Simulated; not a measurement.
# CH₄Al (doublet): correlated methods under varied settings

Aim: run CH₄Al (doublet) at one geometry under a spread of methods and options, and see what each costs and gives.

The runs use an electronic-structure code, Gaussian basis; the settings change from run to run.

20 further runs of the same task are left out: 1 for a mislabelled method, 8 that didn't finish, 11 set aside as unsound or not needed.

## Step 1: What is computed

The geometry is a PBE0/def2-TZVP stationary point (not a proven minimum).

6 atoms, charge 0, spin multiplicity 2.

Atoms are counted from 1 here; the program's logs count them from 0.

Bond lengths: Al1–C2 1.965 Å, Al1–H3 1.609 Å, C2–H4 1.091 Å, C2–H5 1.096 Å, C2–H6 1.096 Å. Angles: C2–Al1–H3 117.6°, Al1–C2–H4 114.3°, Al1–C2–H5 109.3°, Al1–C2–H6 109.3°, H4–C2–H5 108.3°, H4–C2–H6 108.3°, H5–C2–H6 106.9°.

## Step 2: MP2 on ROHF/cc-pVDZ

Input file in.yaml:

```yaml
crystal:
  periodic: [false, false, false]
  atoms:
    - {symbol: Al, position_ang: [0.000000, -0.100225, 0.690538]}
    - {symbol: C, position_ang: [0.000000, 0.082589, -1.266301]}
    - {symbol: H, position_ang: [0.000000, 1.250798, 1.564976]}
    - {symbol: H, position_ang: [0.000000, -0.865219, -1.806220]}
    - {symbol: H, position_ang: [0.880712, 0.656598, -1.577205]}
    - {symbol: H, position_ang: [-0.880712, 0.656598, -1.577205]}
basis:
  gaussian: {orbitals: cc-pVDZ}
magnetization: {spin_polarized: false, initial_magnetization: 1}
correlation: {method: mp2, electrons: outside_noble_gas}
scf: {lower_state_search: off}
```

Run with:

```sh
> dft run in.yaml --threads 1 --pin off --events-out ev --progress --plain --max-ram 2393MiB
```

What it wrote:

```text
Functional definition: HF
  name "HF"
  cite "Fock, Z. Phys. 61, 126 (1930) doi:10.1007/BF01340294"
  parent pbe
  exchange = exact_x
  correlation = 0
these checks for a lower state are left out or cut short: stability, starts, cluster_reference, orbital_swaps, neighbouring_geometries, increment
485 factors; integrals over basis functions are off by at most 1.0e-3 eV
mean field evaluation 1: about -7673.5660 eV, gradient 2.3e1 eV
mean field evaluation 2: about -7673.5991 eV, gradient 2.3e1 eV
mean field evaluation 4: about -7675.5263 eV, gradient 2.2e0 eV
mean field evaluation 8: about -7675.5740 eV, gradient 9.2e-4 eV
mean field -7675.57402014 eV, -282.0721425493 hartree, gradient 2.4e-6 eV, S^2 0.750000; 0 other end points of the search recorded, 0 dependent functions left out
6 core orbitals not correlated: weight in the atoms' cores, before any rotation towards them, 1.000 or more for the frozen orbitals, at most 0.000 for the correlated occupied ones
reference -7675.57402014 eV, -282.0721425493 hartree; 6, 5 occupied and 40, 41 virtual orbitals, 485 factors
second order -5.44843820 eV of doubles, -0.01396219 eV of singles
Total energy: -7681.03642054 eV, -282.2728820614 hartree
Checks for a lower state left out: stability, starts, cluster_reference, orbital_swaps, neighbouring_geometries, increment
```

Run time: 0.21 s. Hardware: 1 thread of Arm Neoverse V2, shared host.

## Step 3: BCCD on ROHF/6-31G

in.yaml, as its differences from that of step 2:

```diff
@@ -10,5 +10,5 @@
 basis:
-  gaussian: {orbitals: cc-pVDZ}
+  gaussian: {orbitals: 6-31G, point_charges: [{charge: 0.50, position_ang: [4.544, -0.981, -0.491]}]}
 magnetization: {spin_polarized: false, initial_magnetization: 1}
-correlation: {method: mp2, electrons: outside_noble_gas}
-scf: {lower_state_search: off}
+correlation: {method: bccd, electrons: outside_noble_gas, diis_vectors: 12}
+accuracy: high
```

Launched as before.

What it wrote:

```text
Functional definition: HF
  name "HF"
  cite "Fock, Z. Phys. 61, 126 (1930) doi:10.1007/BF01340294"
  parent pbe
  exchange = exact_x
  correlation = 0
745 factors; integrals over basis functions are off by at most 3.7e-9 eV
mean field evaluation 1: about -7672.7284 eV, gradient 2.0e1 eV
mean field evaluation 2: about -7672.7287 eV, gradient 2.0e1 eV
mean field evaluation 4: about -7674.2145 eV, gradient 1.7e0 eV
mean field evaluation 8: about -7674.2408 eV, gradient 5.6e-4 eV
mean field evaluation 16: about -7674.2127 eV, gradient 1.7e0 eV
mean field evaluation 32: about -7672.2053 eV, gradient 1.7e0 eV
mean field -7674.24078159 eV, -282.0231469361 hartree, gradient 3.6e-8 eV, S^2 0.750000; 1 other end points of the search recorded, 0 dependent functions left out
determinant -7674.24078159 eV, -282.0231469361 hartree, with singles and doubles -7678.19600661 eV, -282.1684987748 hartree
determinant -7672.20669246 eV, -281.9483955394 hartree, with singles and doubles -7676.49231883 eV, -282.1058894036 hartree
6 core orbitals not correlated: weight in the atoms' cores, before any rotation towards them, 1.000 or more for the frozen orbitals, at most 0.000 for the correlated occupied ones
reference -7674.24078159 eV, -282.0231469361 hartree; 6, 5 occupied and 18, 19 virtual orbitals, 745 factors
second order -3.26959134 eV of doubles, -0.00770963 eV of singles
cycle   1  -3.95177935 eV  change    3.4e-3 eV  update   2.7e-3
cycle   2  -3.95147732 eV  change    3.0e-4 eV  update   9.5e-4
cycle   3  -3.95116580 eV  change    3.1e-4 eV  update   5.2e-4
cycle   4  -3.95118370 eV  change   -1.8e-5 eV  update   2.0e-4
cycle   5  -3.95123047 eV  change   -4.7e-5 eV  update   7.8e-5
cycle   6  -3.95126664 eV  change   -3.6e-5 eV  update   4.0e-5
cycle   7  -3.95128163 eV  change   -1.5e-5 eV  update   2.2e-5
cycle   8  -3.95127191 eV  change    9.7e-6 eV  update   1.1e-5
cycle   9  -3.95126718 eV  change    4.7e-6 eV  update   4.7e-6
cycle  10  -3.95126795 eV  change   -7.7e-7 eV  update   1.9e-6
cycle  11  -3.95126871 eV  change   -7.7e-7 eV  update   7.4e-7
cycle  12  -3.95126878 eV  change   -6.2e-8 eV  update   2.8e-7
cycle  13  -3.95126874 eV  change    3.9e-8 eV  update   1.3e-7
cycle  14  -3.95126870 eV  change    3.7e-8 eV  update   5.6e-8
cycle  15  -3.95126872 eV  change   -2.2e-8 eV  update   2.9e-8
cycle  16  -3.95126872 eV  change  -3.6e-10 eV  update   1.7e-8
cycle  17  -3.95126870 eV  change    2.1e-8 eV  update   7.3e-8
cycle  18  -3.95126869 eV  change    1.3e-8 eV  update   2.2e-8
cycle  19  -3.95126868 eV  change    6.7e-9 eV  update   6.8e-9
cycle  20  -3.95126868 eV  change   4.3e-10 eV  update   2.5e-9
cycle  21  -3.95126868 eV  change  -1.2e-10 eV  update  9.2e-10
Total energy: -7678.19205027 eV, -282.1683533819 hartree
```

It took 1.1 s on 1 thread of Arm Neoverse V2, shared host.

From the report: correlation -3.9513 eV; largest double amplitude 0.04.

## Step 4: HF/cc-pVDZ

in.yaml, as its differences from that of step 3:

```diff
@@ -10,5 +10,6 @@
 basis:
-  gaussian: {orbitals: 6-31G, point_charges: [{charge: 0.50, position_ang: [4.544, -0.981, -0.491]}]}
-magnetization: {spin_polarized: false, initial_magnetization: 1}
-correlation: {method: bccd, electrons: outside_noble_gas, diis_vectors: 12}
+  gaussian: {orbitals: cc-pVDZ}
+magnetization: {spin_polarized: true, initial_magnetization: 1}
+hamiltonian: {xc: hf}
 accuracy: high
+output: {forces: true, orbitals: {seedname: orbitals}}
```

Launched as before.

What it wrote:

```text
Functional definition: HF
  name "HF"
  cite "Fock, Z. Phys. 61, 126 (1930) doi:10.1007/BF01340294"
  parent pbe
  exchange = exact_x
  correlation = 0
1194 factors; integrals over basis functions are off by at most 3.6e-9 eV
mean field evaluation 1: about -7673.5271 eV, gradient 1.7e1 eV
mean field evaluation 2: about -7673.5611 eV, gradient 1.7e1 eV
mean field evaluation 4: about -7675.5249 eV, gradient 1.9e0 eV
mean field evaluation 8: about -7675.5974 eV, gradient 2.1e-1 eV
mean field evaluation 16: about -7675.5991 eV, gradient 1.6e-8 eV
mean field -7675.59906945 eV, -282.0730630943 hartree, gradient 2.3e-8 eV, S^2 0.753679; 0 other end points of the search recorded, 0 dependent functions left out
the calculation of the forces begins
reference -7675.59906945 eV, -282.0730630943 hartree; 12, 11 occupied and 40, 41 virtual orbitals, 1194 factors
Total energy: -7675.59906945 eV, -282.0730630943 hartree
Atom 0 at     0.000000    -0.100225     0.690538 Å, force    -0.000000     0.015331     0.387067 eV/Å
Atom 1 at     0.000000     0.082589    -1.266301 Å, force    -0.000000     0.034657    -0.232403 eV/Å
Atom 2 at     0.000000     1.250798     1.564976 Å, force     0.000000    -0.050553    -0.020765 eV/Å
Atom 3 at     0.000000    -0.865219    -1.806220 Å, force     0.000000    -0.040722    -0.044617 eV/Å
Atom 4 at     0.880712     0.656598    -1.577205 Å, force     0.019330     0.020643    -0.044641 eV/Å
Atom 5 at    -0.880712     0.656598    -1.577205 Å, force    -0.019330     0.020643    -0.044641 eV/Å
Dipole moment:    -0.000000    -0.091262    -0.106640 e Å
```

It took 1.1 s on 1 thread of Arm Neoverse V2, shared host.

From the report: ⟨S²⟩ of the determinant 0.754 (pure doublet: 0.75).

## Step 5: CCSD on ROHF/cc-pVDZ

in.yaml, as its differences from that of step 4:

```diff
@@ -11,5 +11,4 @@
   gaussian: {orbitals: cc-pVDZ}
-magnetization: {spin_polarized: true, initial_magnetization: 1}
-hamiltonian: {xc: hf}
-accuracy: high
-output: {forces: true, orbitals: {seedname: orbitals}}
+magnetization: {spin_polarized: false, initial_magnetization: 1}
+correlation: {method: ccsd, electrons: outside_noble_gas, diis_vectors: 2}
+scf: {lower_state_search: light}
```

Launched as before.

What it wrote:

```text
Functional definition: HF
  name "HF"
  cite "Fock, Z. Phys. 61, 126 (1930) doi:10.1007/BF01340294"
  parent pbe
  exchange = exact_x
  correlation = 0
485 factors; integrals over basis functions are off by at most 1.0e-3 eV
mean field evaluation 1: about -7673.5660 eV, gradient 2.3e1 eV
mean field evaluation 2: about -7673.5991 eV, gradient 2.3e1 eV
mean field evaluation 4: about -7675.5263 eV, gradient 2.2e0 eV
mean field evaluation 8: about -7675.5740 eV, gradient 9.2e-4 eV
mean field evaluation 16: about -7675.4830 eV, gradient 2.1e0 eV
mean field evaluation 32: about -7673.3424 eV, gradient 1.4e-3 eV
mean field -7675.57402014 eV, -282.0721425493 hartree, gradient 2.4e-6 eV, S^2 0.750000; 1 other end points of the search recorded, 0 dependent functions left out
determinant -7675.57402014 eV, -282.0721425493 hartree, with singles and doubles -7681.88723140 eV, -282.3041487839 hartree
determinant -7673.34236349 eV, -281.9901306801 hartree, with singles and doubles -7679.97548686 eV, -282.2338934677 hartree
6 core orbitals not correlated: weight in the atoms' cores, before any rotation towards them, 1.000 or more for the frozen orbitals, at most 0.000 for the correlated occupied ones
reference -7675.57402014 eV, -282.0721425493 hartree; 6, 5 occupied and 40, 41 virtual orbitals, 485 factors
second order -5.44843820 eV of doubles, -0.01396219 eV of singles
cycle   1  -6.31328749 eV  change   -7.6e-5 eV  update   4.7e-4
cycle   2  -6.31328029 eV  change    7.2e-6 eV  update   2.8e-4
cycle   3  -6.31324964 eV  change    3.1e-5 eV  update   1.3e-4
cycle   4  -6.31325375 eV  change   -4.1e-6 eV  update   4.1e-5
cycle   5  -6.31329635 eV  change   -4.3e-5 eV  update   2.1e-5
cycle   6  -6.31330936 eV  change   -1.3e-5 eV  update   6.3e-6
cycle   7  -6.31331466 eV  change   -5.3e-6 eV  update   3.2e-6
Total energy: -7681.88733481 eV, -282.3041525839 hartree
```

Wall time 1.4 s (1 thread of Arm Neoverse V2, shared host).

From the report: correlation -6.3133 eV; T1 0.015; largest double amplitude 0.03.

## Step 6: BCCD on UHF/cc-pVDZ

in.yaml, as its differences from that of step 5:

```diff
@@ -11,4 +11,3 @@
   gaussian: {orbitals: cc-pVDZ}
-magnetization: {spin_polarized: false, initial_magnetization: 1}
-correlation: {method: ccsd, electrons: outside_noble_gas, diis_vectors: 2}
-scf: {lower_state_search: light}
+magnetization: {spin_polarized: true, initial_magnetization: 1}
+correlation: {method: bccd, electrons: outside_noble_gas}
```

Launched as before.

What it wrote:

```text
Functional definition: HF
  name "HF"
  cite "Fock, Z. Phys. 61, 126 (1930) doi:10.1007/BF01340294"
  parent pbe
  exchange = exact_x
  correlation = 0
485 factors; integrals over basis functions are off by at most 1.0e-3 eV
mean field evaluation 1: about -7673.5279 eV, gradient 1.7e1 eV
mean field evaluation 2: about -7673.5613 eV, gradient 1.7e1 eV
mean field evaluation 4: about -7675.5245 eV, gradient 1.9e0 eV
mean field evaluation 8: about -7675.5973 eV, gradient 2.1e-1 eV
mean field evaluation 16: about -7673.5283 eV, gradient 1.7e1 eV
mean field evaluation 32: about -7673.4739 eV, gradient 6.4e-2 eV
mean field -7675.59901455 eV, -282.0730610767 hartree, gradient 2.1e-6 eV, S^2 0.753679; 1 other end points of the search recorded, 0 dependent functions left out
determinant -7675.59901455 eV, -282.0730610767 hartree, with singles and doubles -7681.88826083 eV, -282.3041866146 hartree
determinant -7673.47435083 eV, -281.9949811251 hartree, with singles and doubles -7679.97676164 eV, -282.2339403150 hartree
6 core orbitals not correlated: weight in the atoms' cores, before any rotation towards them, 1.000 or more for the frozen orbitals, at most 0.000 for the correlated occupied ones
reference -7675.59901455 eV, -282.0730610767 hartree; 6, 5 occupied and 40, 41 virtual orbitals, 485 factors
second order -5.44182122 eV of doubles, -0.00000000 eV of singles
cycle   1  -6.28389487 eV  change    5.4e-3 eV  update   2.2e-3
cycle   2  -6.28359162 eV  change    3.0e-4 eV  update   5.8e-4
cycle   3  -6.28350510 eV  change    8.7e-5 eV  update   2.7e-4
cycle   4  -6.28349716 eV  change    7.9e-6 eV  update   1.2e-4
cycle   5  -6.28354696 eV  change   -5.0e-5 eV  update   4.7e-5
cycle   6  -6.28355324 eV  change   -6.3e-6 eV  update   1.4e-5
cycle   7  -6.28355900 eV  change   -5.8e-6 eV  update   5.1e-6
Total energy: -7681.88257355 eV, -282.3039776109 hartree
```

Run time: 1.7 s. Hardware: 1 thread of Arm Neoverse V2, shared host.

From the report: ⟨S²⟩ of the determinant 0.754 (pure doublet: 0.75); correlation -6.2836 eV; largest double amplitude 0.03.

## Step 7: CCSD(T) on ROHF/def2-SVP

in.yaml, as its differences from that of step 6:

```diff
@@ -10,4 +10,6 @@
 basis:
-  gaussian: {orbitals: cc-pVDZ}
-magnetization: {spin_polarized: true, initial_magnetization: 1}
-correlation: {method: bccd, electrons: outside_noble_gas}
+  gaussian: {orbitals: def2-SVP}
+magnetization: {spin_polarized: false, initial_magnetization: 1}
+correlation: {method: ccsd_t, electrons: outside_noble_gas, diis_vectors: 2}
+scf: {lower_state_search: light}
+output: {forces: true}
```

The command is unchanged.

What it wrote:

```text
Functional definition: HF
  name "HF"
  cite "Fock, Z. Phys. 61, 126 (1930) doi:10.1007/BF01340294"
  parent pbe
  exchange = exact_x
  correlation = 0
515 factors; integrals over basis functions are off by at most 1.1e-3 eV
mean field evaluation 1: about -7670.7291 eV, gradient 2.3e1 eV
mean field evaluation 2: about -7670.7311 eV, gradient 2.3e1 eV
mean field evaluation 4: about -7672.6245 eV, gradient 2.1e0 eV
mean field evaluation 8: about -7672.6621 eV, gradient 6.8e-4 eV
mean field evaluation 16: about -7672.6614 eV, gradient 2.4e-1 eV
mean field evaluation 32: about -7670.4183 eV, gradient 6.3e-2 eV
mean field -7672.66211893 eV, -281.9651321535 hartree, gradient 2.7e-6 eV, S^2 0.750000; 1 other end points of the search recorded, 0 dependent functions left out
determinant -7672.66211893 eV, -281.9651321535 hartree, with singles and doubles -7678.89180586 eV, -282.1940689255 hartree
determinant -7670.41751081 eV, -281.8826443266 hartree, with singles and doubles -7676.95074975 eV, -282.1227364290 hartree
6 core orbitals not correlated: weight in the atoms' cores, before any rotation towards them, 1.000 or more for the frozen orbitals, at most 0.000 for the correlated occupied ones
reference -7672.66211893 eV, -281.9651321535 hartree; 6, 5 occupied and 40, 41 virtual orbitals, 515 factors
second order -5.40300573 eV of doubles, -0.01263345 eV of singles
cycle   1  -6.22976105 eV  change   -7.4e-5 eV  update   4.3e-4
cycle   2  -6.22975310 eV  change    7.9e-6 eV  update   2.6e-4
cycle   3  -6.22971654 eV  change    3.7e-5 eV  update   1.2e-4
cycle   4  -6.22971636 eV  change    1.8e-7 eV  update   3.7e-5
cycle   5  -6.22975276 eV  change   -3.6e-5 eV  update   1.9e-5
cycle   6  -6.22976441 eV  change   -1.2e-5 eV  update   5.4e-6
cycle   7  -6.22976910 eV  change   -4.7e-6 eV  update   2.6e-6
cycle   8  -6.22977169 eV  change   -2.6e-6 eV  update   1.5e-6
cycle   9  -6.22977144 eV  change    2.5e-7 eV  update   7.7e-7
perturbative correction -0.15832040 eV, -0.0058181675 hartree
the calculation of the forces begins
Total energy: -7679.05021078 eV, -282.1998901989 hartree
Atom 0 at     0.000000    -0.100225     0.690538 Å, force     0.000000     0.101471     0.264903 eV/Å
Atom 1 at     0.000000     0.082589    -1.266301 Å, force     0.000000    -0.029296     0.221100 eV/Å
Atom 2 at     0.000000     1.250798     1.564976 Å, force    -0.000000    -0.109298    -0.052414 eV/Å
Atom 3 at     0.000000    -0.865219    -1.806220 Å, force    -0.000000    -0.324951    -0.204050 eV/Å
Atom 4 at     0.880712     0.656598    -1.577205 Å, force     0.273549     0.181037    -0.114769 eV/Å
Atom 5 at    -0.880712     0.656598    -1.577205 Å, force    -0.273549     0.181037    -0.114769 eV/Å
Dipole moment:    -0.000000    -0.082190    -0.101800 e Å
```

Wall time 4.1 s (1 thread of Arm Neoverse V2, shared host).

From the report: correlation -6.3881 eV; T1 0.014; largest double amplitude 0.04.

## Step 8: All runs side by side

Where basis and cores are those of an earlier UCCSDT(Q)/cc-pVDZ run (-7682.0765 eV), and the state is the same kind, the miss against it is given.

```csv
level,correlated,functions,energy (eV),from UCCSDT(Q) (meV),time
MP2 on ROHF/cc-pVDZ,outside noble gas,52,-7681.0364,1040.1,0.21 s
BCCD on ROHF/6-31G (beside a point charge),outside noble gas,30,-7678.1921,,1.1 s
HF/cc-pVDZ,,52,-7675.5991,6477.4,1.1 s
CCSD on ROHF/cc-pVDZ,outside noble gas,52,-7681.8873,189.2,1.4 s
BCCD on UHF/cc-pVDZ,outside noble gas,52,-7681.8826,193.9,1.7 s
CCSD(T) on ROHF/def2-SVP,outside noble gas,52,-7679.0502,,4.1 s
```

## Step 9: Results

```
quantity                            value
    runs                                6
quickest      MP2 on ROHF/cc-pVDZ, 0.21 s
 slowest  CCSD(T) on ROHF/def2-SVP, 4.1 s
```

Total energies in different bases, with other cores or another treatment of relativity can't be set against each other. CCSD(T) on ROHF/def2-SVP took 19 times as long as MP2 on ROHF/cc-pVDZ; the jobs differ in more than the method. Among the correlated runs with a miss given, it spans +189 to +1040 meV. Hartree-Fock, CASSCF and CASCI lack dynamic correlation by design.
